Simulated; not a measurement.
## Computed properties of SnS

SnS:
```
CELL_PARAMETERS angstrom
     11.16104     0.00000     0.00000
      0.00000     3.99948     0.00000
      0.00000     0.00000     4.26193
ATOMIC_POSITIONS crystal
  Sn 0.61850 0.25000 0.38789
  Sn 0.38150 0.75000 0.61211
  Sn 0.88150 0.75000 0.88789
  Sn 0.11850 0.25000 0.11211
  S  0.35289 0.25000 0.02501
  S  0.64711 0.75000 0.97499
  S  0.14711 0.75000 0.52501
  S  0.85289 0.25000 0.47499
```

Space group Pnma (No. 62); conventional cell a = 11.161 Å, b = 3.999 Å, c = 4.262 Å, α = 90.00°, β = 90.00°, γ = 90.00°.

Method: PBE+D3(BJ) in a plane-wave PAW code. Geometry: relaxed at this level of theory. Other levels are named where they apply.

**Cell and energy**

Volume per atom: 23.78 Å³
Density: 5.26 g/cm³
Formation energy from the elements (no fitted shifts): -524 meV/atom

**Electronic structure**

- Band gap = 0.65 eV (indirect)
- Valence-band maximum = on the Γ–Z line, 88 % of the way from Γ (k = 0.000, 0.000, 0.440 in fractions of the reciprocal vectors)
- Conduction-band minimum = on the Y–Γ line, 36 % of the way from Y (k = 0.000, 0.319, 0.000 in fractions of the reciprocal vectors) (2 equivalent valleys)
- Smallest direct gap on the standard path = 0.77 eV
- Electron effective mass = 0.093, 0.18, 0.80 mₑ (principal values)
- Electron effective mass with spin–orbit coupling = 0.093, 0.18, 0.67 mₑ (principal values)
- Hole effective mass = 0.17, 0.17, 1.9 mₑ (principal values)
- Hole effective mass with spin–orbit coupling = 0.17, 0.17, 1.9 mₑ (principal values)
- Gap with spin–orbit coupling = 0.63 eV

**Mechanics**

* **Bulk modulus (Birch–Murnaghan fit)**: 34.1 GPa
* **Pressure derivative B′**: 8.2

Measured values beside these (the calculation is for a static lattice, so differences also hold thermal and zero-point effects unless the basis says static lattice):

```tsv
quantity	measured	PBE+D3(BJ)	basis and source
gap (eV)	1.08	0.65 (0.63 with spin–orbit coupling)	compiled measured gap; kind and temperature not stated; temperature not stated; as given in Manish Kothakonda, Aaron D. Kaplan, Eric B. Isaacs et al., ACS Materials Au (2022), arXiv:2208.02841
```

Symmetry was held in the PBE+D3(BJ) relaxation. The references are the lowest solids computed at this level, not always the standard phases. Spin–orbit coupling is left out wherever it is not named.

Potentials: the later of the program's two PAW sets.
